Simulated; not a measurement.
# BSiH2 (doublet): correlated methods under varied settings at distance Si1–H4 = 1.501 Å

Aim: run BSiH2 (doublet) at one geometry under a spread of methods and options, and see what each costs and gives.

Method: the settings change from run to run; program: unnamed code, Gaussian basis.

19 further runs of the same task are left out: 1 for a mislabelled method, 11 that didn't finish, 7 set aside as unsound or not needed.

## (1) The system

The geometry derives from a PBE0/def2-TZVP stationary point (not a proven minimum). One bond is set to the value named and the two fragments are kept rigid.

4 atoms, charge 0, spin multiplicity 2.

Atoms are counted from 1 here; the program's logs count them from 0.

Bond lengths: Si1–B2 1.954 Å, Si1–H3 1.501 Å, Si1–H4 1.501 Å. Angles: B2–Si1–H3 102.8°, B2–Si1–H4 102.8°, H3–Si1–H4 107.0°.

Coordinates:

```xyz
4

Si   -0.0850    0.0000    0.4943
B     0.0885    0.0000   -1.4519
H     0.7098   -1.2068    0.8997
H     0.7098    1.2068    0.8997
```

## (2) HF/STO-3G

in.yaml

```yaml
crystal:
  periodic: [false, false, false]
  atoms:
    - {symbol: Si, position_ang: [-0.085001, 0.000000, 0.494288]}
    - {symbol: B, position_ang: [0.088473, -0.000001, -1.451856]}
    - {symbol: H, position_ang: [0.709774, -1.206838, 0.899706]}
    - {symbol: H, position_ang: [0.709775, 1.206839, 0.899704]}
basis:
  gaussian: {orbitals: STO-3G}
magnetization: {spin_polarized: false, initial_magnetization: 1}
hamiltonian: {xc: hf}
output: {orbitals: {seedname: orbitals}}
```

On the command line:

```sh
$ dft run in.yaml --threads 1 --pin off --events-out ev --progress --plain --max-ram 2393MiB
```

The program printed:

```text
Functional definition: HF
  name "HF"
  cite "Fock, Z. Phys. 61, 126 (1930) doi:10.1007/BF01340294"
  parent pbe
  exchange = exact_x
  correlation = 0
183 factors; integrals over basis functions are off by at most 8.4e-5 eV
mean field evaluation 1: about -8458.7657 eV, gradient 8.5e0 eV
mean field evaluation 2: about -8458.7803 eV, gradient 8.4e0 eV
mean field evaluation 4: about -8459.4623 eV, gradient 1.1e0 eV
mean field evaluation 8: about -8459.4633 eV, gradient 9.4e-2 eV
mean field evaluation 16: about -8410.3844 eV, gradient 6.9e1 eV
mean field evaluation 32: about -8445.9248 eV, gradient 1.3e1 eV
mean field -8459.69991519 eV, -310.8882376927 hartree, gradient 3.6e-5 eV, S^2 0.750000; 3 other end points of the search recorded, 0 dependent functions left out
reference -8459.69991519 eV, -310.8882376927 hartree; 11, 10 occupied and 5, 6 virtual orbitals, 183 factors
Total energy: -8459.69991519 eV, -310.8882376927 hartree
```

Run time: 0.12 s. Hardware: 1 thread of Arm Neoverse V1, shared host.

## (3) HF/cc-pVDZ

Changes to in.yaml since step 2:

```diff
@@ -8,5 +8,5 @@
 basis:
-  gaussian: {orbitals: STO-3G}
-magnetization: {spin_polarized: false, initial_magnetization: 1}
+  gaussian: {orbitals: cc-pVDZ}
+magnetization: {spin_polarized: true, initial_magnetization: 1}
 hamiltonian: {xc: hf}
-output: {orbitals: {seedname: orbitals}}
+output: {forces: true, orbitals: {seedname: orbitals}}
```

Launched as before.

The program printed, shortened:

```text
Functional definition: HF
  name "HF"
  cite "Fock, Z. Phys. 61, 126 (1930) doi:10.1007/BF01340294"
  parent pbe
[...]
402 factors; integrals over basis functions are off by at most 9.7e-4 eV
[...]
mean field -8561.07390193 eV, -314.6136629918 hartree, gradient 4.6e-6 eV, S^2 1.435673; 7 other end points of the search recorded, 0 dependent functions left out
[...]
reference -8561.07390193 eV, -314.6136629918 hartree; 11, 10 occupied and 31, 32 virtual orbitals, 402 factors
Total energy: -8561.07390193 eV, -314.6136629918 hartree
Atom 0 at    -0.085001     0.000000     0.494288 Å, force     0.855767    -0.000000    -0.147755 eV/Å
Atom 1 at     0.088473    -0.000001    -1.451856 Å, force    -0.262087    -0.000000    -0.244547 eV/Å
Atom 2 at     0.709774    -1.206838     0.899706 Å, force    -0.296840    -0.009210     0.196151 eV/Å
Atom 3 at     0.709775     1.206839     0.899704 Å, force    -0.296840     0.009211     0.196151 eV/Å
Dipole moment:    -0.073108     0.000000     0.007215 e Å
```

It took 1.1 s on 1 thread of Arm Neoverse V1, shared host.

From the report: ⟨S²⟩ of the determinant 1.436 (pure doublet: 0.75). The determinant is far from a pure spin state, so its energy mixes those of several spin states (harmless only where they are near-degenerate, as at dissociation).

## (4) CISD/cc-pVDZ

Changes to in.yaml since step 3:

```diff
@@ -9,4 +9,4 @@
   gaussian: {orbitals: cc-pVDZ}
-magnetization: {spin_polarized: true, initial_magnetization: 1}
-hamiltonian: {xc: hf}
-output: {forces: true, orbitals: {seedname: orbitals}}
+magnetization: {spin_polarized: false, initial_magnetization: 1}
+correlation: {active_space: {ras: {orbitals: [4, 1, 31], electrons: 9, max_holes: 2, max_particles: 2}, fixed_orbitals: true}}
+accuracy: high
```

Same command.

The program printed:

```text
Functional definition: HF
  name "HF"
  cite "Fock, Z. Phys. 61, 126 (1930) doi:10.1007/BF01340294"
  parent pbe
  exchange = exact_x
  correlation = 0
931 factors; integrals over basis functions are off by at most 3.6e-9 eV
mean field evaluation 1: about -8559.4315 eV, gradient 1.0e1 eV
mean field evaluation 2: about -8559.4547 eV, gradient 1.0e1 eV
mean field evaluation 4: about -8560.4289 eV, gradient 1.9e0 eV
mean field evaluation 8: about -8560.5326 eV, gradient 6.8e-1 eV
mean field evaluation 16: about -8560.5789 eV, gradient 3.2e-5 eV
mean field evaluation 32: about -8560.3667 eV, gradient 2.4e-8 eV
mean field -8560.57885037 eV, -314.5954701824 hartree, gradient 1.5e-8 eV, S^2 0.750000; 5 other end points of the search recorded, 0 dependent functions left out
reference -8560.57885037 eV, -314.5954701824 hartree; 11, 10 occupied and 31, 32 virtual orbitals, 931 factors
state -8565.49025106 eV, -314.7759608285 hartree
Total energy: -8565.49025106 eV, -314.7759608285 hartree
```

It took 1.8 s on 1 thread of Arm Neoverse V1, shared host.

From the report: 20,692 determinants.

## (5) MRCISD+Q(relaxed)(9,7)/STO-3G

Changes to in.yaml since step 4:

```diff
@@ -8,5 +8,4 @@
 basis:
-  gaussian: {orbitals: cc-pVDZ}
+  gaussian: {orbitals: STO-3G}
 magnetization: {spin_polarized: false, initial_magnetization: 1}
-correlation: {active_space: {ras: {orbitals: [4, 1, 31], electrons: 9, max_holes: 2, max_particles: 2}, fixed_orbitals: true}}
-accuracy: high
+correlation: {method: fic_mrcisd_q_relaxed, electrons: valence, active_space: {window: {electrons: 9, orbitals: 7}, states: [{multiplicity: 2, weights: [1, 1]}]}}
```

Launched as before.

The program printed:

```text
Functional definition: HF
  name "HF"
  cite "Fock, Z. Phys. 61, 126 (1930) doi:10.1007/BF01340294"
  parent pbe
  exchange = exact_x
  correlation = 0
264 factors; integrals over basis functions are off by at most 2.5e-8 eV
mean field evaluation 1: about -8458.7712 eV, gradient 8.5e0 eV
mean field evaluation 2: about -8458.7808 eV, gradient 8.4e0 eV
mean field evaluation 4: about -8459.4625 eV, gradient 1.1e0 eV
mean field evaluation 8: about -8459.4635 eV, gradient 9.4e-2 eV
mean field evaluation 16: about -8459.7000 eV, gradient 2.2e-6 eV
mean field evaluation 32: about -8459.5448 eV, gradient 2.0e-4 eV
mean field evaluation 64: about -8457.8337 eV, gradient 1.6e-6 eV
mean field -8459.69997637 eV, -310.8882399408 hartree, gradient 2.2e-6 eV, S^2 0.750000; 6 other end points of the search recorded, 0 dependent functions left out
reference -8459.69997637 eV, -310.8882399408 hartree; 11, 10 occupied and 5, 6 virtual orbitals, 264 factors
state -8461.60276869 eV, -310.9581662692 hartree
state -8460.30487290 eV, -310.9104694785 hartree
contracted CI cycle   1: correlation 0.00000000 eV, 0.0000000000 hartree, residual 6.70e0 eV
contracted CI cycle   2: correlation -1.30738571 eV, -0.0480455385 hartree, residual 1.87e0 eV
contracted CI cycle   3: correlation -1.41123933 eV, -0.0518620888 hartree, residual 7.23e-1 eV
contracted CI cycle   4: correlation -1.42508765 eV, -0.0523710053 hartree, residual 4.85e-1 eV
contracted CI cycle   5: correlation -1.43437650 eV, -0.0527123641 hartree, residual 2.95e-1 eV
contracted CI cycle   6: correlation -1.43695894 eV, -0.0528072669 hartree, residual 1.76e-1 eV
contracted CI cycle   7: correlation -1.43779988 eV, -0.0528381709 hartree, residual 1.01e-1 eV
contracted CI cycle   8: correlation -1.43815045 eV, -0.0528510541 hartree, residual 6.07e-2 eV
contracted CI cycle   9: correlation -1.43826526 eV, -0.0528552734 hartree, residual 3.43e-2 eV
contracted CI cycle  10: correlation -1.43829870 eV, -0.0528565023 hartree, residual 1.58e-2 eV
contracted CI cycle  11: correlation -1.43830621 eV, -0.0528567783 hartree, residual 7.17e-3 eV
contracted CI cycle  12: correlation -1.43830771 eV, -0.0528568334 hartree, residual 3.50e-3 eV
contracted CI cycle  13: correlation -1.43830805 eV, -0.0528568459 hartree, residual 1.67e-3 eV
contracted CI cycle  14: correlation -1.43830813 eV, -0.0528568487 hartree, residual 7.10e-4 eV
state -8461.60276869 eV, -310.9581662692 hartree; corrected -8463.11920707 eV, -311.0138943514 hartree
contracted CI cycle   1: correlation -0.00000000 eV, -0.0000000000 hartree, residual 6.70e0 eV
contracted CI cycle   2: correlation -1.35668168 eV, -0.0498571322 hartree, residual 1.91e0 eV
contracted CI cycle   3: correlation -1.47217792 eV, -0.0541015407 hartree, residual 8.37e-1 eV
contracted CI cycle   4: correlation -1.49545720 eV, -0.0549570384 hartree, residual 6.34e-1 eV
contracted CI cycle   5: correlation -1.52027290 eV, -0.0558689988 hartree, residual 6.20e-1 eV
contracted CI cycle   6: correlation -1.54921377 eV, -0.0569325558 hartree, residual 7.58e-1 eV
contracted CI cycle   7: correlation -1.60378301 eV, -0.0589379386 hartree, residual 1.34e0 eV
contracted CI cycle   8: correlation -1.35187747 eV, -0.0496805807 hartree, residual 1.79e0 eV
contracted CI cycle   9: correlation -1.42271830 eV, -0.0522839331 hartree, residual 6.93e-1 eV
contracted CI cycle  10: correlation -1.43611335 eV, -0.0527761922 hartree, residual 4.42e-1 eV
contracted CI cycle  11: correlation -1.44302268 eV, -0.0530301052 hartree, residual 2.85e-1 eV
contracted CI cycle  12: correlation -1.44598258 eV, -0.0531388796 hartree, residual 1.89e-1 eV
contracted CI cycle  13: correlation -1.44721062 eV, -0.0531840094 hartree, residual 1.32e-1 eV
contracted CI cycle  14: correlation -1.44810970 eV, -0.0532170499 hartree, residual 1.24e-1 eV
contracted CI cycle  15: correlation -1.44916018 eV, -0.0532556544 hartree, residual 1.83e-1 eV
contracted CI cycle  16: correlation -1.41409941 eV, -0.0519671950 hartree, residual 2.11e0 eV
contracted CI cycle  17: correlation -1.44476599 eV, -0.0530941710 hartree, residual 2.17e-1 eV
contracted CI cycle  18: correlation -1.44572320 eV, -0.0531293476 hartree, residual 1.09e-1 eV
contracted CI cycle  19: correlation -1.44606423 eV, -0.0531418802 hartree, residual 5.62e-2 eV
contracted CI cycle  20: correlation -1.44620630 eV, -0.0531471013 hartree, residual 4.50e-2 eV
contracted CI cycle  21: correlation -1.44632127 eV, -0.0531513262 hartree, residual 4.67e-2 eV
contracted CI cycle  22: correlation -1.44653086 eV, -0.0531590284 hartree, residual 9.00e-2 eV
contracted CI cycle  23: correlation -1.45427405 eV, -0.0534435858 hartree, residual 1.43e0 eV
contracted CI cycle  24: correlation -1.44564124 eV, -0.0531263358 hartree, residual 9.84e-2 eV
contracted CI cycle  25: correlation -1.44585181 eV, -0.0531340741 hartree, residual 4.89e-2 eV
contracted CI cycle  26: correlation -1.44593176 eV, -0.0531370122 hartree, residual 2.87e-2 eV
contracted CI cycle  27: correlation -1.44595775 eV, -0.0531379674 hartree, residual 1.57e-2 eV
contracted CI cycle  28: correlation -1.44596882 eV, -0.0531383741 hartree, residual 1.44e-2 eV
contracted CI cycle  29: correlation -1.44598361 eV, -0.0531389174 hartree, residual 1.89e-2 eV
contracted CI cycle  30: correlation -1.44604332 eV, -0.0531411117 hartree, residual 5.81e-2 eV
contracted CI cycle  31: correlation -1.44584907 eV, -0.0531339734 hartree, residual 6.09e-2 eV
contracted CI cycle  32: correlation -1.44591484 eV, -0.0531363904 hartree, residual 1.70e-2 eV
contracted CI cycle  33: correlation -1.44592277 eV, -0.0531366816 hartree, residual 8.91e-3 eV
contracted CI cycle  34: correlation -1.44592554 eV, -0.0531367835 hartree, residual 5.82e-3 eV
contracted CI cycle  35: correlation -1.44592662 eV, -0.0531368232 hartree, residual 3.52e-3 eV
contracted CI cycle  36: correlation -1.44592727 eV, -0.0531368470 hartree, residual 3.72e-3 eV
contracted CI cycle  37: correlation -1.44592834 eV, -0.0531368865 hartree, residual 5.18e-3 eV
contracted CI cycle  38: correlation -1.44593568 eV, -0.0531371562 hartree, residual 2.60e-2 eV
contracted CI cycle  39: correlation -1.44592261 eV, -0.0531366757 hartree, residual 9.02e-3 eV
contracted CI cycle  40: correlation -1.44592428 eV, -0.0531367374 hartree, residual 3.13e-3 eV
contracted CI cycle  41: correlation -1.44592454 eV, -0.0531367469 hartree, residual 1.64e-3 eV
contracted CI cycle  42: correlation -1.44592464 eV, -0.0531367505 hartree, residual 1.16e-3 eV
contracted CI cycle  43: correlation -1.44592469 eV, -0.0531367523 hartree, residual 8.22e-4 eV
state -8460.30487290 eV, -310.9104694785 hartree; corrected -8461.81654529 eV, -310.9660224142 hartree
state -8461.42365059 eV, -310.9515838003 hartree
state -8460.36282614 eV, -310.9125992207 hartree
contracted CI cycle   1: correlation 0.00000000 eV, 0.0000000000 hartree, residual 7.43e0 eV
contracted CI cycle   2: correlation -1.48276208 eV, -0.0544905013 hartree, residual 2.05e0 eV
contracted CI cycle   3: correlation -1.58983912 eV, -0.0584255101 hartree, residual 8.39e-1 eV
contracted CI cycle   4: correlation -1.61197914 eV, -0.0592391408 hartree, residual 2.54e-1 eV
contracted CI cycle   5: correlation -1.61379502 eV, -0.0593058732 hartree, residual 9.09e-2 eV
contracted CI cycle   6: correlation -1.61400544 eV, -0.0593136058 hartree, residual 4.16e-2 eV
contracted CI cycle   7: correlation -1.61405443 eV, -0.0593154062 hartree, residual 1.76e-2 eV
contracted CI cycle   8: correlation -1.61406453 eV, -0.0593157772 hartree, residual 7.90e-3 eV
contracted CI cycle   9: correlation -1.61406628 eV, -0.0593158416 hartree, residual 3.06e-3 eV
contracted CI cycle  10: correlation -1.61406657 eV, -0.0593158526 hartree, residual 1.35e-3 eV
state -8461.42365059 eV, -310.9515838003 hartree; corrected -8463.11976043 eV, -311.0139146873 hartree
contracted CI cycle   1: correlation -0.00000000 eV, -0.0000000000 hartree, residual 7.13e0 eV
contracted CI cycle   2: correlation -1.40343578 eV, -0.0515753136 hartree, residual 1.72e0 eV
contracted CI cycle   3: correlation -1.47794531 eV, -0.0543134884 hartree, residual 5.91e-1 eV
contracted CI cycle   4: correlation -1.48860335 eV, -0.0547051641 hartree, residual 2.29e-1 eV
contracted CI cycle   5: correlation -1.48996158 eV, -0.0547550783 hartree, residual 8.69e-2 eV
contracted CI cycle   6: correlation -1.49020376 eV, -0.0547639780 hartree, residual 3.69e-2 eV
contracted CI cycle   7: correlation -1.49024635 eV, -0.0547655434 hartree, residual 1.74e-2 eV
contracted CI cycle   8: correlation -1.49025697 eV, -0.0547659336 hartree, residual 8.17e-3 eV
contracted CI cycle   9: correlation -1.49025960 eV, -0.0547660303 hartree, residual 4.71e-3 eV
contracted CI cycle  10: correlation -1.49026042 eV, -0.0547660603 hartree, residual 3.04e-3 eV
contracted CI cycle  11: correlation -1.49026073 eV, -0.0547660717 hartree, residual 1.53e-3 eV
contracted CI cycle  12: correlation -1.49026079 eV, -0.0547660739 hartree, residual 6.48e-4 eV
state -8460.36282614 eV, -310.9125992207 hartree; corrected -8461.92394983 eV, -310.9699694581 hartree
state -8461.42365059 eV, -310.9515838003 hartree; corrected -8463.11976043 eV, -311.0139146873 hartree
state -8460.36282614 eV, -310.9125992207 hartree; corrected -8461.92394983 eV, -310.9699694581 hartree
WARN: the results are in doubt because another end's mean lies 0.061 eV lower, and its corrected mean 0.054 eV higher
Total energy: -8462.52185513 eV, -310.9919420727 hartree
In doubt: another end's mean lies 0.061 eV lower, and its corrected mean 0.054 eV higher
```

It took 4.2 s on 1 thread of Arm Neoverse V1, shared host.

From the report: 365 determinants; active occupations (of the averaged states) 2.00, 2.00, 1.98, 1.58, 0.73, 0.52, 0.19. The program marks this result as in doubt; its last lines say why.

## (6) CCSD on UHF/6-31G

in.yaml

```yaml
crystal:
  periodic: [false, false, false]
  atoms:
    - {symbol: Si, position_ang: [-0.085001, 0.000000, 0.494288]}
    - {symbol: B, position_ang: [0.088473, -0.000001, -1.451856]}
    - {symbol: H, position_ang: [0.709774, -1.206838, 0.899706]}
    - {symbol: H, position_ang: [0.709775, 1.206839, 0.899704]}
basis:
  gaussian: {orbitals: 6-31G}
magnetization: {spin_polarized: true, initial_magnetization: 1}
correlation: {method: ccsd, electrons: all}
```

Launched as before.

The program printed, shortened:

```text
Functional definition: HF
  name "HF"
  cite "Fock, Z. Phys. 61, 126 (1930) doi:10.1007/BF01340294"
  parent pbe
[...]
330 factors; integrals over basis functions are off by at most 1.8e-4 eV
[...]
mean field -8559.39431807 eV, -314.5519394231 hartree, gradient 2.5e-6 eV, S^2 1.405886; 18 other end points of the search recorded, 0 dependent functions left out
determinant -8559.39431807 eV, -314.5519394231 hartree, with singles and doubles -8562.53004673 eV, -314.6671753261 hartree
determinant -8559.29781441 eV, -314.5483929793 hartree, with singles and doubles -8562.55049870 eV, -314.6679269222 hartree
determinant -8558.95220782 eV, -314.5356921712 hartree, with singles and doubles -8561.48658803 eV, -314.6288289259 hartree
determinant -8558.61624963 eV, -314.5233459354 hartree, with singles and doubles -8561.38477786 eV, -314.6250874714 hartree
[...]
determinant -8557.55435585 eV, -314.4843220587 hartree, with singles and doubles -8560.39777383 eV, -314.5888157423 hartree
determinant -8557.26765532 eV, -314.4737860088 hartree, with singles and doubles -8561.26770304 eV, -314.6207850511 hartree
determinant -8557.02026624 eV, -314.4646946277 hartree, with singles and doubles -8559.81474483 eV, -314.5673898217 hartree
determinant -8556.40883166 eV, -314.4422248213 hartree, with singles and doubles -8560.04024932 eV, -314.5756769589 hartree
determinant -8559.39431807 eV, -314.5519394231 hartree, with singles and doubles -8562.57857899 eV, -314.6689588538 hartree
determinant -8559.29781441 eV, -314.5483929793 hartree, with singles and doubles -8562.60272052 eV, -314.6698460385 hartree
reference -8559.29781441 eV, -314.5483929793 hartree; 11, 10 occupied and 15, 16 virtual orbitals, 330 factors
second order -2.11441520 eV of doubles, -0.00000000 eV of singles
cycle   1  -3.30490671 eV  change   -6.1e-7 eV  update   1.9e-6
Total energy: -8562.60272113 eV, -314.6698460608 hartree
```

It took 4.5 s on 1 thread of Arm Neoverse V1, shared host.

From the report: ⟨S²⟩ of the determinant 1.197 (pure doublet: 0.75); correlation -3.3049 eV; T1 0.062; largest double amplitude 0.21.

## (7) BCCD on UHF/def2-SVP

Changes to in.yaml since step 6:

```diff
@@ -8,4 +8,6 @@
 basis:
-  gaussian: {orbitals: 6-31G}
+  gaussian: {orbitals: def2-SVP}
 magnetization: {spin_polarized: true, initial_magnetization: 1}
-correlation: {method: ccsd, electrons: all}
+hamiltonian: {pseudopotentials: {relativity: none}}
+correlation: {method: bccd, electrons: valence}
+output: {forces: true}
```

Same command.

The program printed, shortened:

```text
Functional definition: HF
  name "HF"
  cite "Fock, Z. Phys. 61, 126 (1930) doi:10.1007/BF01340294"
  parent pbe
[...]
414 factors; integrals over basis functions are off by at most 1.1e-3 eV
[...]
mean field -8557.91777376 eV, -314.4976774206 hartree, gradient 2.9e-6 eV, S^2 1.453505; 19 other end points of the search recorded, 0 dependent functions left out
determinant -8557.91777376 eV, -314.4976774206 hartree, with singles and doubles -8562.54537516 eV, -314.6677386355 hartree
determinant -8557.85701379 eV, -314.4954445329 hartree, with singles and doubles -8562.60618547 eV, -314.6699733730 hartree
determinant -8557.53859956 eV, -314.4837430257 hartree, with singles and doubles -8561.66254406 eV, -314.6352951908 hartree
determinant -8557.23881489 eV, -314.4727261424 hartree, with singles and doubles -8561.67616459 eV, -314.6357957361 hartree
[...]
6 core orbitals not correlated: weight in the atoms' cores, before any rotation towards them, 1.000 or more for the frozen orbitals, at most 0.000 for the correlated occupied ones
reference -8557.85701379 eV, -314.4954445329 hartree; 5, 4 occupied and 31, 32 virtual orbitals, 414 factors
second order -3.45841548 eV of doubles, -0.00000000 eV of singles
cycle   1  -4.88165228 eV  change   -8.0e-2 eV  update   6.9e-2
[...]
cycle  26  -4.80317962 eV  change  -5.3e-10 eV  update   1.6e-7
[...]
Total energy: -8562.66019341 eV, -314.6719581281 hartree
Atom 0 at    -0.085001     0.000000     0.494288 Å, force     0.305250    -0.000000    -0.001713 eV/Å
Atom 1 at     0.088473    -0.000001    -1.451856 Å, force    -0.086959    -0.000000    -0.127756 eV/Å
Atom 2 at     0.709774    -1.206838     0.899706 Å, force    -0.109146     0.025600     0.064735 eV/Å
Atom 3 at     0.709775     1.206839     0.899704 Å, force    -0.109146    -0.025600     0.064735 eV/Å
Dipole moment:    -0.073918     0.000000     0.061990 e Å
```

Run time: 10 s. Hardware: 1 thread of Arm Neoverse V1, shared host.

From the report: ⟨S²⟩ of the determinant 1.272 (pure doublet: 0.75); correlation -4.8032 eV; largest double amplitude 0.17. The determinant is far from a pure spin state, so its energy mixes those of several spin states (harmless only where they are near-degenerate, as at dissociation).

## (8) All runs side by side

Where basis and cores are those of an earlier RCCSDT(Q)/cc-pVDZ run (-8566.2685 eV), and the state is the same kind, the miss against it is given. † marks a result that the program doubts.

| level | correlated | functions | energy (eV) | from RCCSDT(Q) (meV) | time |
| --- | --- | --- | --- | --- | --- |
| HF/STO-3G |  | 16 | -8459.6999 |  | 0.12 s |
| HF/cc-pVDZ |  | 42 | -8561.0739 | 5194.6 | 1.1 s |
| CISD/cc-pVDZ | outside noble gas | 42 | -8565.4903 | 778.3 | 1.8 s |
| MRCISD+Q(relaxed)(9,7)/STO-3G (mean of several states) † | valence | 16 | -8462.5219 |  | 4.2 s |
| CCSD on UHF/6-31G | all | 26 | -8562.6027 |  | 4.5 s |
| BCCD on UHF/def2-SVP | valence | 42 | -8562.6602 |  | 10 s |

## (9) Outcome

| quantity | value |
| --- | --- |
| runs | 6 |
| quickest | HF/STO-3G, 0.12 s |
| slowest | BCCD on UHF/def2-SVP, 10 s |

In words: Total energies in different bases, with other cores or another treatment of relativity can't be set against each other. BCCD on UHF/def2-SVP took 83 times as long as HF/STO-3G; the jobs differ in more than the method. Hartree-Fock, CASSCF and CASCI lack dynamic correlation by design.
